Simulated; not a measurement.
# AlSiH₃ (triplet): wB97M-V, B2PLYP, RPA-PBE over a scan of the distance Al1–H4 along a hydrogen transfer, cc-pVDZ, part 2 of 3

Gaussian basis; cc-pVDZ, all electrons in the functionals, frozen cores in the correlation of double hybrids and RPA.

## 10. wB97M-V, 2.064 Å

Contents of in.yaml:

```yaml
crystal:
  periodic: [false, false, false]
  atoms:
    - {symbol: Al, position_ang: [-1.702394, 0.000000, 0.000000]}
    - {symbol: H, position_ang: [-2.495318, 1.373384, 0.000000]}
    - {symbol: H, position_ang: [-2.495318, -1.373384, 0.000000]}
    - {symbol: H, position_ang: [0.361606, 0.000000, 0.000000]}
    - {symbol: Si, position_ang: [1.801606, 0.000000, 0.000000]}
basis:
  gaussian: {orbitals: cc-pVDZ}
magnetization: {spin_polarized: true, initial_magnetization: 2}
hamiltonian: {xc: {name: wB97M-V}}
output: {orbitals: {seedname: orbitals}}
```

Command:

```bash
$ dft run in.yaml --threads 1 --pin off --events-out ev --progress --plain --max-ram 2393MiB
```

Log (excerpt; [...] marks lines left out):

```text
Functional definition: wB97M-V
  name "wB97M-V"
  cite "Mardirossian & Head-Gordon, J. Chem. Phys. 144, 214110 (2016) doi:10.1063/1.4952647"
  cite "Becke, J. Chem. Phys. 107, 8554 (1997) doi:10.1063/1.475007"
  cite "Vydrov & Van Voorhis, J. Chem. Phys. 133, 244103 (2010) doi:10.1063/1.3521275"
  # Of w^i u^j: cxij and so on, Table III.
[...]
  gx(w, u) = 1 - cx + cx01*u + cx10*w
[...]
495 factors; integrals over basis functions are off by at most 1.0e-3 eV
189 factors; integrals over basis functions are off by at most 1.5e-5 eV
[...]
mean field -14516.93276271 eV, -533.4874390992 hartree, gradient 2.9e-5 eV, S^2 2.006555; 4 other end points of the search recorded, 0 dependent functions left out
reference -14516.93280663 eV, -533.4874407133 hartree; 16, 14 occupied and 35, 37 virtual orbitals, 495 factors
Total energy: -14516.93280663 eV, -533.4874407133 hartree
```

Run time: 13 s. Hardware: 1 thread of Arm Neoverse V1, shared host.

From the report: ⟨S²⟩ of the determinant 2.007 (pure triplet: 2.00).

From 1.586 Å: +98.3 kJ/mol.

## 11. B2PLYP, 1.475 Å

Contents of in.yaml:

```yaml
crystal:
  periodic: [false, false, false]
  atoms:
    - {symbol: Al, position_ang: [-1.692174, 0.000000, 0.000000]}
    - {symbol: H, position_ang: [-2.485098, 1.373384, 0.000000]}
    - {symbol: H, position_ang: [-2.485098, -1.373384, 0.000000]}
    - {symbol: H, position_ang: [-0.217174, 0.000000, 0.000000]}
    - {symbol: Si, position_ang: [1.811826, 0.000000, 0.000000]}
basis:
  gaussian: {orbitals: cc-pVDZ}
magnetization: {spin_polarized: true, initial_magnetization: 2}
hamiltonian: {xc: {name: B2PLYP}}
correlation: {electrons: outside_noble_gas}
```

The command is unchanged.

Log (excerpt; [...] marks lines left out):

```text
Functional definition: B2PLYP
  name "B2PLYP"
  cite "Grimme, J. Chem. Phys. 124, 034108 (2006) doi:10.1063/1.2148954"
  cite "Becke, Phys. Rev. A 38, 3098 (1988) doi:10.1103/PhysRevA.38.3098"
  cite "Lee, Yang & Parr, Phys. Rev. B 37, 785 (1988) doi:10.1103/PhysRevB.37.785"
[...]
493 factors; integrals over basis functions are off by at most 1.7e-3 eV
[...]
mean field -14511.20111413 eV, -533.2768048989 hartree, gradient 2.8e-6 eV, S^2 2.008752; 2 other end points of the search recorded, 0 dependent functions left out
10 core orbitals not correlated: weight in the atoms' cores, before any rotation towards them, 1.000 or more for the frozen orbitals, at most 0.000 for the correlated occupied ones
reference -14511.20126343 eV, -533.2768103855 hartree; 6, 4 occupied and 35, 37 virtual orbitals, 493 factors
second order -4.44312209 eV of doubles, -0.00000000 eV of singles
Total energy: -14512.40090639 eV, -533.3208964512 hartree
```

Wall time 2.3 s (1 thread of Arm Neoverse V1, shared host).

From the report: ⟨S²⟩ of the determinant 2.009 (pure triplet: 2.00).

## 12. B2PLYP, 1.586 Å

Contents of in.yaml:

```yaml
crystal:
  periodic: [false, false, false]
  atoms:
    - {symbol: Al, position_ang: [-1.694098, 0.000000, 0.000000]}
    - {symbol: H, position_ang: [-2.487021, 1.373384, 0.000000]}
    - {symbol: H, position_ang: [-2.487021, -1.373384, 0.000000]}
    - {symbol: H, position_ang: [-0.108250, 0.000000, 0.000000]}
    - {symbol: Si, position_ang: [1.809902, 0.000000, 0.000000]}
basis:
  gaussian: {orbitals: cc-pVDZ}
magnetization: {spin_polarized: true, initial_magnetization: 2}
hamiltonian: {xc: {name: B2PLYP}}
correlation: {electrons: outside_noble_gas}
```

Launched as before.

Log (excerpt; [...] marks lines left out):

```text
Functional definition: B2PLYP
  name "B2PLYP"
  cite "Grimme, J. Chem. Phys. 124, 034108 (2006) doi:10.1063/1.2148954"
  cite "Becke, Phys. Rev. A 38, 3098 (1988) doi:10.1103/PhysRevA.38.3098"
  cite "Lee, Yang & Parr, Phys. Rev. B 37, 785 (1988) doi:10.1103/PhysRevB.37.785"
[...]
495 factors; integrals over basis functions are off by at most 1.8e-3 eV
[...]
mean field -14511.34122401 eV, -533.2819538419 hartree, gradient 2.9e-6 eV, S^2 2.009311; 2 other end points of the search recorded, 0 dependent functions left out
10 core orbitals not correlated: weight in the atoms' cores, before any rotation towards them, 1.000 or more for the frozen orbitals, at most 0.000 for the correlated occupied ones
reference -14511.34137332 eV, -533.2819593289 hartree; 6, 4 occupied and 35, 37 virtual orbitals, 495 factors
second order -4.50572796 eV of doubles, -0.00000000 eV of singles
Total energy: -14512.55791987 eV, -533.3266665900 hartree
```

It took 2.3 s on 1 thread of Arm Neoverse V1, shared host.

From the report: ⟨S²⟩ of the determinant 2.009 (pure triplet: 2.00).

## 13. B2PLYP, 1.654 Å

Contents of in.yaml:

```yaml
crystal:
  periodic: [false, false, false]
  atoms:
    - {symbol: Al, position_ang: [-1.695280, 0.000000, 0.000000]}
    - {symbol: H, position_ang: [-2.488204, 1.373384, 0.000000]}
    - {symbol: H, position_ang: [-2.488204, -1.373384, 0.000000]}
    - {symbol: H, position_ang: [-0.041280, 0.000000, 0.000000]}
    - {symbol: Si, position_ang: [1.808720, 0.000000, 0.000000]}
basis:
  gaussian: {orbitals: cc-pVDZ}
magnetization: {spin_polarized: true, initial_magnetization: 2}
hamiltonian: {xc: {name: B2PLYP}}
correlation: {electrons: outside_noble_gas}
```

Launched as before.

Log (excerpt; [...] marks lines left out):

```text
Functional definition: B2PLYP
  name "B2PLYP"
  cite "Grimme, J. Chem. Phys. 124, 034108 (2006) doi:10.1063/1.2148954"
  cite "Becke, Phys. Rev. A 38, 3098 (1988) doi:10.1103/PhysRevA.38.3098"
  cite "Lee, Yang & Parr, Phys. Rev. B 37, 785 (1988) doi:10.1103/PhysRevB.37.785"
[...]
495 factors; integrals over basis functions are off by at most 1.8e-3 eV
[...]
mean field -14511.33841276 eV, -533.2818505305 hartree, gradient 3.0e-6 eV, S^2 2.009627; 2 other end points of the search recorded, 0 dependent functions left out
10 core orbitals not correlated: weight in the atoms' cores, before any rotation towards them, 1.000 or more for the frozen orbitals, at most 0.000 for the correlated occupied ones
reference -14511.33856213 eV, -533.2818560196 hartree; 6, 4 occupied and 35, 37 virtual orbitals, 495 factors
second order -4.55226235 eV of doubles, -0.00000000 eV of singles
Total energy: -14512.56767296 eV, -533.3270250096 hartree
```

Wall time 2.3 s (1 thread of Arm Neoverse V1, shared host).

From the report: ⟨S²⟩ of the determinant 2.010 (pure triplet: 2.00).

From 1.586 Å: -0.9 kJ/mol.

## 14. B2PLYP, 1.722 Å

Contents of in.yaml:

```yaml
crystal:
  periodic: [false, false, false]
  atoms:
    - {symbol: Al, position_ang: [-1.696460, 0.000000, 0.000000]}
    - {symbol: H, position_ang: [-2.489384, 1.373384, 0.000000]}
    - {symbol: H, position_ang: [-2.489384, -1.373384, 0.000000]}
    - {symbol: H, position_ang: [0.025540, 0.000000, 0.000000]}
    - {symbol: Si, position_ang: [1.807540, 0.000000, 0.000000]}
basis:
  gaussian: {orbitals: cc-pVDZ}
magnetization: {spin_polarized: true, initial_magnetization: 2}
hamiltonian: {xc: {name: B2PLYP}}
correlation: {electrons: outside_noble_gas}
```

The command is unchanged.

Log (excerpt; [...] marks lines left out):

```text
Functional definition: B2PLYP
  name "B2PLYP"
  cite "Grimme, J. Chem. Phys. 124, 034108 (2006) doi:10.1063/1.2148954"
  cite "Becke, Phys. Rev. A 38, 3098 (1988) doi:10.1103/PhysRevA.38.3098"
  cite "Lee, Yang & Parr, Phys. Rev. B 37, 785 (1988) doi:10.1103/PhysRevB.37.785"
[...]
495 factors; integrals over basis functions are off by at most 1.7e-3 eV
[...]
mean field -14511.28266608 eV, -533.2798018776 hartree, gradient 5.0e-6 eV, S^2 2.009910; 2 other end points of the search recorded, 0 dependent functions left out
10 core orbitals not correlated: weight in the atoms' cores, before any rotation towards them, 1.000 or more for the frozen orbitals, at most 0.000 for the correlated occupied ones
reference -14511.28281558 eV, -533.2798073719 hartree; 6, 4 occupied and 35, 37 virtual orbitals, 495 factors
second order -4.60465498 eV of doubles, -0.00000000 eV of singles
Total energy: -14512.52607243 eV, -533.3254962182 hartree
```

It took 2.3 s on 1 thread of Arm Neoverse V1, shared host.

From the report: ⟨S²⟩ of the determinant 2.010 (pure triplet: 2.00).

From 1.586 Å: +3.1 kJ/mol.

## 15. B2PLYP, 1.791 Å

Contents of in.yaml:

```yaml
crystal:
  periodic: [false, false, false]
  atoms:
    - {symbol: Al, position_ang: [-1.697657, 0.000000, 0.000000]}
    - {symbol: H, position_ang: [-2.490581, 1.373384, 0.000000]}
    - {symbol: H, position_ang: [-2.490581, -1.373384, 0.000000]}
    - {symbol: H, position_ang: [0.093343, 0.000000, 0.000000]}
    - {symbol: Si, position_ang: [1.806343, 0.000000, 0.000000]}
basis:
  gaussian: {orbitals: cc-pVDZ}
magnetization: {spin_polarized: true, initial_magnetization: 2}
hamiltonian: {xc: {name: B2PLYP}}
correlation: {electrons: outside_noble_gas}
```

Launched as before.

Log (excerpt; [...] marks lines left out):

```text
Functional definition: B2PLYP
  name "B2PLYP"
  cite "Grimme, J. Chem. Phys. 124, 034108 (2006) doi:10.1063/1.2148954"
  cite "Becke, Phys. Rev. A 38, 3098 (1988) doi:10.1103/PhysRevA.38.3098"
  cite "Lee, Yang & Parr, Phys. Rev. B 37, 785 (1988) doi:10.1103/PhysRevB.37.785"
[...]
495 factors; integrals over basis functions are off by at most 1.6e-3 eV
[...]
mean field -14511.17895380 eV, -533.2759905219 hartree, gradient 9.2e-6 eV, S^2 2.010170; 2 other end points of the search recorded, 0 dependent functions left out
10 core orbitals not correlated: weight in the atoms' cores, before any rotation towards them, 1.000 or more for the frozen orbitals, at most 0.000 for the correlated occupied ones
reference -14511.17910355 eV, -533.2759960250 hartree; 6, 4 occupied and 35, 37 virtual orbitals, 495 factors
second order -4.66371485 eV of doubles, -0.00000000 eV of singles
Total energy: -14512.43830656 eV, -533.3222708821 hartree
```

Wall time 2.4 s (1 thread of Arm Neoverse V1, shared host).

From the report: ⟨S²⟩ of the determinant 2.010 (pure triplet: 2.00).

From 1.586 Å: +11.5 kJ/mol.

## 16. B2PLYP, 1.859 Å

Contents of in.yaml:

```yaml
crystal:
  periodic: [false, false, false]
  atoms:
    - {symbol: Al, position_ang: [-1.698837, 0.000000, 0.000000]}
    - {symbol: H, position_ang: [-2.491761, 1.373384, 0.000000]}
    - {symbol: H, position_ang: [-2.491761, -1.373384, 0.000000]}
    - {symbol: H, position_ang: [0.160163, 0.000000, 0.000000]}
    - {symbol: Si, position_ang: [1.805163, 0.000000, 0.000000]}
basis:
  gaussian: {orbitals: cc-pVDZ}
magnetization: {spin_polarized: true, initial_magnetization: 2}
hamiltonian: {xc: {name: B2PLYP}}
correlation: {electrons: outside_noble_gas}
```

The command is unchanged.

Log (excerpt; [...] marks lines left out):

```text
Functional definition: B2PLYP
  name "B2PLYP"
  cite "Grimme, J. Chem. Phys. 124, 034108 (2006) doi:10.1063/1.2148954"
  cite "Becke, Phys. Rev. A 38, 3098 (1988) doi:10.1103/PhysRevA.38.3098"
  cite "Lee, Yang & Parr, Phys. Rev. B 37, 785 (1988) doi:10.1103/PhysRevB.37.785"
[...]
495 factors; integrals over basis functions are off by at most 1.4e-3 eV
[...]
mean field -14511.03255528 eV, -533.2706104755 hartree, gradient 2.6e-6 eV, S^2 2.010418; 2 other end points of the search recorded, 0 dependent functions left out
10 core orbitals not correlated: weight in the atoms' cores, before any rotation towards them, 1.000 or more for the frozen orbitals, at most 0.000 for the correlated occupied ones
reference -14511.03270527 eV, -533.2706159875 hartree; 6, 4 occupied and 35, 37 virtual orbitals, 495 factors
second order -4.72747222 eV of doubles, -0.00000000 eV of singles
Total energy: -14512.30912277 eV, -533.3175234655 hartree
```

Wall time 2.6 s (1 thread of Arm Neoverse V1, shared host).

From the report: ⟨S²⟩ of the determinant 2.010 (pure triplet: 2.00).

From 1.586 Å: +24.0 kJ/mol.

## 17. B2PLYP, 1.927 Å

Contents of in.yaml:

```yaml
crystal:
  periodic: [false, false, false]
  atoms:
    - {symbol: Al, position_ang: [-1.700017, 0.000000, 0.000000]}
    - {symbol: H, position_ang: [-2.492941, 1.373384, 0.000000]}
    - {symbol: H, position_ang: [-2.492941, -1.373384, 0.000000]}
    - {symbol: H, position_ang: [0.226983, 0.000000, 0.000000]}
    - {symbol: Si, position_ang: [1.803983, 0.000000, 0.000000]}
basis:
  gaussian: {orbitals: cc-pVDZ}
magnetization: {spin_polarized: true, initial_magnetization: 2}
hamiltonian: {xc: {name: B2PLYP}}
correlation: {electrons: outside_noble_gas}
```

Same command.

Log (excerpt; [...] marks lines left out):

```text
Functional definition: B2PLYP
  name "B2PLYP"
  cite "Grimme, J. Chem. Phys. 124, 034108 (2006) doi:10.1063/1.2148954"
  cite "Becke, Phys. Rev. A 38, 3098 (1988) doi:10.1103/PhysRevA.38.3098"
  cite "Lee, Yang & Parr, Phys. Rev. B 37, 785 (1988) doi:10.1103/PhysRevB.37.785"
[...]
495 factors; integrals over basis functions are off by at most 1.2e-3 eV
[...]
mean field -14510.83981225 eV, -533.2635272996 hartree, gradient 4.7e-6 eV, S^2 2.010705; 4 other end points of the search recorded, 0 dependent functions left out
10 core orbitals not correlated: weight in the atoms' cores, before any rotation towards them, 1.000 or more for the frozen orbitals, at most 0.000 for the correlated occupied ones
reference -14510.83996228 eV, -533.2635328134 hartree; 6, 4 occupied and 35, 37 virtual orbitals, 495 factors
second order -4.79637443 eV of doubles, -0.00000000 eV of singles
Total energy: -14512.13498338 eV, -533.3111239608 hartree
```

Run time: 2.9 s. Hardware: 1 thread of Arm Neoverse V1, shared host.

From the report: ⟨S²⟩ of the determinant 2.011 (pure triplet: 2.00).

From 1.586 Å: +40.8 kJ/mol.

## 18. B2PLYP, 1.996 Å

Contents of in.yaml:

```yaml
crystal:
  periodic: [false, false, false]
  atoms:
    - {symbol: Al, position_ang: [-1.701214, 0.000000, 0.000000]}
    - {symbol: H, position_ang: [-2.494138, 1.373384, 0.000000]}
    - {symbol: H, position_ang: [-2.494138, -1.373384, 0.000000]}
    - {symbol: H, position_ang: [0.294786, 0.000000, 0.000000]}
    - {symbol: Si, position_ang: [1.802786, 0.000000, 0.000000]}
basis:
  gaussian: {orbitals: cc-pVDZ}
magnetization: {spin_polarized: true, initial_magnetization: 2}
hamiltonian: {xc: {name: B2PLYP}}
correlation: {electrons: outside_noble_gas}
```

The command is unchanged.

Log (excerpt; [...] marks lines left out):

```text
Functional definition: B2PLYP
  name "B2PLYP"
  cite "Grimme, J. Chem. Phys. 124, 034108 (2006) doi:10.1063/1.2148954"
  cite "Becke, Phys. Rev. A 38, 3098 (1988) doi:10.1103/PhysRevA.38.3098"
  cite "Lee, Yang & Parr, Phys. Rev. B 37, 785 (1988) doi:10.1103/PhysRevB.37.785"
[...]
495 factors; integrals over basis functions are off by at most 1.4e-3 eV
[...]
mean field -14510.58895280 eV, -533.2543083850 hartree, gradient 9.5e-6 eV, S^2 2.011121; 6 other end points of the search recorded, 0 dependent functions left out
10 core orbitals not correlated: weight in the atoms' cores, before any rotation towards them, 1.000 or more for the frozen orbitals, at most 0.000 for the correlated occupied ones
reference -14510.58910246 eV, -533.2543138848 hartree; 6, 4 occupied and 35, 37 virtual orbitals, 495 factors
second order -4.87096568 eV of doubles, -0.00000000 eV of singles
Total energy: -14511.90426319 eV, -533.3026451502 hartree
```

Wall time 3.2 s (1 thread of Arm Neoverse V1, shared host).

From the report: ⟨S²⟩ of the determinant 2.011 (pure triplet: 2.00).

From 1.586 Å: +63.1 kJ/mol.

## 19. B2PLYP, 2.064 Å

Contents of in.yaml:

```yaml
crystal:
  periodic: [false, false, false]
  atoms:
    - {symbol: Al, position_ang: [-1.702394, 0.000000, 0.000000]}
    - {symbol: H, position_ang: [-2.495318, 1.373384, 0.000000]}
    - {symbol: H, position_ang: [-2.495318, -1.373384, 0.000000]}
    - {symbol: H, position_ang: [0.361606, 0.000000, 0.000000]}
    - {symbol: Si, position_ang: [1.801606, 0.000000, 0.000000]}
basis:
  gaussian: {orbitals: cc-pVDZ}
magnetization: {spin_polarized: true, initial_magnetization: 2}
hamiltonian: {xc: {name: B2PLYP}}
correlation: {electrons: outside_noble_gas}
```

Same command.

Log (excerpt; [...] marks lines left out):

```text
Functional definition: B2PLYP
  name "B2PLYP"
  cite "Grimme, J. Chem. Phys. 124, 034108 (2006) doi:10.1063/1.2148954"
  cite "Becke, Phys. Rev. A 38, 3098 (1988) doi:10.1103/PhysRevA.38.3098"
  cite "Lee, Yang & Parr, Phys. Rev. B 37, 785 (1988) doi:10.1103/PhysRevB.37.785"
[...]
495 factors; integrals over basis functions are off by at most 1.0e-3 eV
[...]
mean field -14510.27340914 eV, -533.2427123693 hartree, gradient 9.5e-6 eV, S^2 2.011774; 6 other end points of the search recorded, 0 dependent functions left out
10 core orbitals not correlated: weight in the atoms' cores, before any rotation towards them, 1.000 or more for the frozen orbitals, at most 0.000 for the correlated occupied ones
reference -14510.27355794 eV, -533.2427178377 hartree; 6, 4 occupied and 35, 37 virtual orbitals, 495 factors
second order -4.94813691 eV of doubles, -0.00000000 eV of singles
Total energy: -14511.60955491 eV, -533.2918148207 hartree
```

Run time: 3.6 s. Hardware: 1 thread of Arm Neoverse V1, shared host.

From the report: ⟨S²⟩ of the determinant 2.012 (pure triplet: 2.00).

From 1.586 Å: +91.5 kJ/mol.

## 20. RPA-PBE, 1.475 Å

Contents of in.yaml:

```yaml
crystal:
  periodic: [false, false, false]
  atoms:
    - {symbol: Al, position_ang: [-1.692174, 0.000000, 0.000000]}
    - {symbol: H, position_ang: [-2.485098, 1.373384, 0.000000]}
    - {symbol: H, position_ang: [-2.485098, -1.373384, 0.000000]}
    - {symbol: H, position_ang: [-0.217174, 0.000000, 0.000000]}
    - {symbol: Si, position_ang: [1.811826, 0.000000, 0.000000]}
basis:
  gaussian: {orbitals: cc-pVDZ}
magnetization: {spin_polarized: true, initial_magnetization: 2}
hamiltonian: {xc: {name: PBE}}
correlation: {method: rpa, electrons: outside_noble_gas}
```

Launched as before.

Log (excerpt; [...] marks lines left out):

```text
Functional definition: PBE
  name "PBE"
  cite "Perdew, Burke & Ernzerhof, Phys. Rev. Lett. 77, 3865 (1996) doi:10.1103/PhysRevLett.77.3865"
  parent pbe
[...]
493 factors; integrals over basis functions are off by at most 1.7e-3 eV
[...]
mean field -14511.12923194 eV, -533.2741632773 hartree, gradient 4.9e-6 eV, S^2 2.005081; 11 other end points of the search recorded, 0 dependent functions left out
10 core orbitals not correlated: weight in the atoms' cores, before any rotation towards them, 1.000 or more for the frozen orbitals, at most 0.000 for the correlated occupied ones
reference -14488.93594175 eV, -532.4585749058 hartree; 6, 4 occupied and 35, 37 virtual orbitals, 493 factors
Total energy: -14497.24428165 eV, -532.7639007656 hartree
```

Wall time 9 s (1 thread of Arm Neoverse V1, shared host).

From the report: ⟨S²⟩ of the determinant 2.005 (pure triplet: 2.00).

## 21. RPA-PBE, 1.586 Å

Contents of in.yaml:

```yaml
crystal:
  periodic: [false, false, false]
  atoms:
    - {symbol: Al, position_ang: [-1.694098, 0.000000, 0.000000]}
    - {symbol: H, position_ang: [-2.487021, 1.373384, 0.000000]}
    - {symbol: H, position_ang: [-2.487021, -1.373384, 0.000000]}
    - {symbol: H, position_ang: [-0.108250, 0.000000, 0.000000]}
    - {symbol: Si, position_ang: [1.809902, 0.000000, 0.000000]}
basis:
  gaussian: {orbitals: cc-pVDZ}
magnetization: {spin_polarized: true, initial_magnetization: 2}
hamiltonian: {xc: {name: PBE}}
correlation: {method: rpa, electrons: outside_noble_gas}
```

Launched as before.

Log (excerpt; [...] marks lines left out):

```text
Functional definition: PBE
  name "PBE"
  cite "Perdew, Burke & Ernzerhof, Phys. Rev. Lett. 77, 3865 (1996) doi:10.1103/PhysRevLett.77.3865"
  parent pbe
[...]
495 factors; integrals over basis functions are off by at most 1.8e-3 eV
[...]
mean field -14511.35257452 eV, -533.2823709655 hartree, gradient 3.9e-6 eV, S^2 2.005335; 10 other end points of the search recorded, 0 dependent functions left out
10 core orbitals not correlated: weight in the atoms' cores, before any rotation towards them, 1.000 or more for the frozen orbitals, at most 0.000 for the correlated occupied ones
reference -14489.00838028 eV, -532.4612369727 hartree; 6, 4 occupied and 35, 37 virtual orbitals, 495 factors
Total energy: -14497.40208131 eV, -532.7696997960 hartree
```

It took 10 s on 1 thread of Arm Neoverse V1, shared host.

From the report: ⟨S²⟩ of the determinant 2.005 (pure triplet: 2.00).

## 22. RPA-PBE, 1.654 Å

Contents of in.yaml:

```yaml
crystal:
  periodic: [false, false, false]
  atoms:
    - {symbol: Al, position_ang: [-1.695280, 0.000000, 0.000000]}
    - {symbol: H, position_ang: [-2.488204, 1.373384, 0.000000]}
    - {symbol: H, position_ang: [-2.488204, -1.373384, 0.000000]}
    - {symbol: H, position_ang: [-0.041280, 0.000000, 0.000000]}
    - {symbol: Si, position_ang: [1.808720, 0.000000, 0.000000]}
basis:
  gaussian: {orbitals: cc-pVDZ}
magnetization: {spin_polarized: true, initial_magnetization: 2}
hamiltonian: {xc: {name: PBE}}
correlation: {method: rpa, electrons: outside_noble_gas}
```

Launched as before.

Log (excerpt; [...] marks lines left out):

```text
Functional definition: PBE
  name "PBE"
  cite "Perdew, Burke & Ernzerhof, Phys. Rev. Lett. 77, 3865 (1996) doi:10.1103/PhysRevLett.77.3865"
  parent pbe
[...]
495 factors; integrals over basis functions are off by at most 1.8e-3 eV
[...]
mean field -14511.40441377 eV, -533.2842760228 hartree, gradient 4.9e-6 eV, S^2 2.005485; 10 other end points of the search recorded, 0 dependent functions left out
10 core orbitals not correlated: weight in the atoms' cores, before any rotation towards them, 1.000 or more for the frozen orbitals, at most 0.000 for the correlated occupied ones
reference -14488.95874582 eV, -532.4594129398 hartree; 6, 4 occupied and 35, 37 virtual orbitals, 495 factors
Total energy: -14497.41641327 eV, -532.7702264861 hartree
```

Run time: 9.5 s. Hardware: 1 thread of Arm Neoverse V1, shared host.

From the report: ⟨S²⟩ of the determinant 2.005 (pure triplet: 2.00).

From 1.586 Å: -1.4 kJ/mol.

[end of part 2 of 3]
